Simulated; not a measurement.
### Question
C (diamond, Fd-3m) is relaxed with PBE (plane waves, PAW). What lattice parameters of the conventional cell result?

### Answer
a = 3.572 Å.

### Question
Is it a metal or does it have a gap at this level?

### Answer
A gap of 4.13 eV, indirect.

Measured, for comparison: gap (eV) 5.48 [0 K or low temperature; as given in arXiv:1206.3780] against 4.13; a (Å) 3.553 [static lattice; 0 K; as given in Daniel Mejia-Rodriguez, S. B. Trickey, Physical review. B. (2018), arXiv:1807.09216] against 3.572. The calculation is for a static lattice.

The cell was relaxed with PBE under the symmetry of its start.

Potentials: the later of the program's two PAW sets.
